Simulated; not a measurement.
**CH6SSi: inputs that go wrong**

Aim: try 3 inputs for CH6SSi as typed, read how each ends, and find what has to change.

Program: an electronic-structure code, Gaussian basis. Level of theory: the settings change from run to run. These are calculated values, not measurements.

1 further run of the same task is left out (it didn't finish).

## (1) The geometry

The structure was relaxed beforehand with PBE0-D4 in a triple-zeta def2 set.

SMILES `[SiH3]CS`, 9 atoms, charge 0, spin multiplicity 1.

Atoms are counted from 1 here; the program's logs count them from 0.

Bond lengths: Si1–C2 1.878 Å, Si1–H4 1.484 Å, Si1–H5 1.489 Å, Si1–H6 1.488 Å, C2–S3 1.813 Å, C2–H7 1.093 Å, C2–H8 1.092 Å, S3–H9 1.343 Å. Angles: C2–Si1–H4 109.8°, C2–Si1–H5 110.7°, C2–Si1–H6 108.8°, H4–Si1–H5 109.5°, H4–Si1–H6 109.3°, H5–Si1–H6 108.7°, Si1–C2–S3 111.4°, Si1–C2–H7 109.3°, Si1–C2–H8 112.3°, S3–C2–H7 105.3°, S3–C2–H8 110.8°, H7–C2–H8 107.3°, C2–S3–H9 97.3°.

## (2) Attempt 1

in.yaml reads:

```yaml
crystal:
  periodic: [false, false, false]
  atoms:
    - {symbol: Si, position_ang: [-0.796196, 0.216071, -0.571949]}
    - {symbol: C, position_ang: [0.880076, -0.048174, -0.121887]}
    - {symbol: S, position_ang: [0.969721, -0.954862, 1.531246]}
    - {symbol: H, position_ang: [-1.531506, -1.070973, -0.944449]}
    - {symbol: H, position_ang: [-0.841464, 1.085402, -1.867817]}
    - {symbol: H, position_ang: [-1.546657, 0.926101, 0.489311]}
    - {symbol: H, position_ang: [1.477672, -0.699569, -0.812046]}
    - {symbol: H, position_ang: [1.549210, 0.834595, 0.039930]}
    - {symbol: H, position_ang: [0.051686, -0.295752, 2.226703]}
basis:
  gaussian: {orbitals: ANO-RCC-VTZP, fitting: {mean_field: cc-pVTZ-jkfit}}
total_charge: 1
magnetization: {spin_polarized: true, initial_magnetization: 1}
hamiltonian: {xc: {name: HF}}
correlation: {method: mp2, frozen_orbitals: {Si: 0}}
output: {forces: true}
```

Started as:

```bash
$ dft run in.yaml --threads 2 --pin off --events-out ev --progress --plain --max-ram 4352MiB
```

The log of the run:

```text
Functional definition: HF
  name "HF"
  cite "Fock, Z. Phys. 61, 126 (1930) doi:10.1007/BF01340294"
  parent pbe
  exchange = exact_x
  correlation = 0
Error: "frozen_orbitals" has no count for C
```

Wall time 0.1 s (2 threads of Arm Neoverse V1, shared host).

**Diagnosis.** The program refused the input. Frozen orbitals are typed for one element alone, and the program wants a count for each. It also asks for charge 1 and multiplicity 2, another species or state than the molecule above. Its coordinates are also moved off the relaxed structure. Cure: leave frozen_orbitals out, or give every element a count that its core really has, and set charge and spin to those of the species named.

## (3) Attempt 2

in.yaml reads:

```yaml
crystal:
  periodic: [false, false, false]
  atoms:
    - {symbol: Si, position_ang: [-1.847445, 0.502724, -1.378126]}
    - {symbol: C, position_ang: [2.020402, -0.175236, -0.095947]}
    - {symbol: S, position_ang: [2.083020, -2.248164, 3.311275]}
    - {symbol: H, position_ang: [-3.326566, -2.343096, -1.986567]}
    - {symbol: H, position_ang: [-1.862364, 2.342990, -4.089372]}
    - {symbol: H, position_ang: [-3.477033, 2.086743, 0.976838]}
    - {symbol: H, position_ang: [3.161186, -1.554931, -1.701224]}
    - {symbol: H, position_ang: [3.280724, 1.858532, 0.119742]}
    - {symbol: H, position_ang: [0.162777, -0.571419, 4.805761]}
basis:
  gaussian: {orbitals: cc-pVTZ-DK}
hamiltonian: {xc: {name: PBE-QIDH}}
output: {forces: true}
```

Launched as before.

The log of the run (excerpt; [...] marks lines left out):

```text
Functional definition: PBE-QIDH
  name "PBE-QIDH"
  cite "Brémond, Sancho-García, Pérez-Jiménez & Adamo, J. Chem. Phys. 141, 031101 (2014) doi:10.1063/1.4890314"
  cite "Perdew, Burke & Ernzerhof, Phys. Rev. Lett. 77, 3865 (1996) doi:10.1103/PhysRevLett.77.3865"
[...]
975 factors; integrals over basis functions are off by at most 1.4e-3 eV
[...]
mean field -19838.00907831 eV, -729.0333869425 hartree, gradient 2.6e-6 eV, S^2 0.000000; 8 other end points of the search recorded, 0 dependent functions left out; unrestricted orbitals would lower it
11 core orbitals not correlated: weight in the atoms' cores, before any rotation towards them, 1.000 or more for the frozen orbitals, at most 0.000 for the correlated occupied ones
reference -19838.00909819 eV, -729.0333876730 hartree; 10, 10 occupied and 161, 161 virtual orbitals, 975 factors
second order -23.81487032 eV of doubles, -0.00000000 eV of singles
[...]
Total energy: -19845.94738830 eV, -729.3251144536 hartree
Relativity: scalar
Atom 0 at    -1.847445     0.502724    -1.378126 Å, force    -1.245746     0.143210    -0.191717 eV/Å
Atom 1 at     2.020402    -0.175236    -0.095947 Å, force     1.941989     0.619421    -1.231201 eV/Å
Atom 2 at     2.083020    -2.248164     3.311275 Å, force    -0.373547     0.380478     0.263360 eV/Å
Atom 3 at    -3.326566    -2.343096    -1.986567 Å, force     0.537188     0.986340     0.194620 eV/Å
Atom 4 at    -1.862364     2.342990    -4.089372 Å, force     0.054804    -0.562807     0.819451 eV/Å
Atom 5 at    -3.477033     2.086743     0.976838 Å, force     0.571533    -0.544590    -0.898307 eV/Å
Atom 6 at     3.161186    -1.554931    -1.701224 Å, force    -0.921452     1.412467     1.565619 eV/Å
Atom 7 at     3.280724     1.858532     0.119742 Å, force    -1.054027    -2.045882    -0.281020 eV/Å
Atom 8 at     0.162777    -0.571419     4.805761 Å, force     0.489260    -0.388637    -0.240806 eV/Å
Dipole moment:    -0.234488     0.235040    -0.234073 e Å
```

Wall time 39 s (2 threads of Arm Neoverse V1, shared host); peak memory 0.61 GiB.

Diagnosis: It ended without an error, which proves nothing about the input. The geometry is stretched to more than twice its size. The shortest distance is 2.40 Å (C2–H8), against 1.09 Å in the relaxed molecule. Its energy is no property of the relaxed molecule. Fix: use the relaxed coordinates.

## (4) Attempt 3

in.yaml reads:

```yaml
crystal:
  periodic: [false, false, false]
  atoms:
    - {symbol: Si, position_ang: [-0.839748, 0.228511, -0.626421]}
    - {symbol: C, position_ang: [0.918364, -0.079653, -0.043612]}
    - {symbol: S, position_ang: [0.946827, -1.021893, 1.505125]}
    - {symbol: H, position_ang: [-1.512076, -1.065044, -0.902985]}
    - {symbol: H, position_ang: [-0.846529, 1.064995, -1.858806]}
    - {symbol: H, position_ang: [-1.580470, 0.948520, 0.444017]}
    - {symbol: H, position_ang: [1.436903, -0.706787, -0.773284]}
    - {symbol: H, position_ang: [1.491238, 0.844787, 0.054428]}
    - {symbol: H, position_ang: [0.073990, -0.259736, 2.184437]}
basis:
  gaussian: {orbitals: "6-311G**"}
hamiltonian: {xc: {name: HF}}
correlation: {method: ccsd, electrons: all}
accuracy: high
```

Same command.

The log of the run:

```text
Error: <dir> can't be read: No such file or directory (os error 2)
```

Wall time 0.05 s (2 threads of Arm Neoverse V1, shared host).

Diagnosis: Nothing was computed: the input was turned down at the start. It says: «<dir> can't be read: No such file or directory (os error 2)» The program finds no basis under the name given. Fix: choose a basis that the program's library holds for every element.

## (5) Summary

| attempt | level | ended | cause | time |
| --- | --- | --- | --- | --- |
| 1 | MP2/ANO-RCC-VTZP | refused | frozen orbitals are typed for one element alone, and the program wants a count for each | 0.1 s |
| 2 | PBE-QIDH/cc-pVTZ-DK | converged | the geometry is stretched to more than twice its size | 39 s |
| 3 | CCSD/6-311G** | refused | the program finds no basis under the name given | 0.05 s |

2 refused, 1 converged. A refusal costs next to no computing time. The dangerous case is the input that converges on a wrong geometry, charge, spin, basis or grid: often only a look at the input shows it.
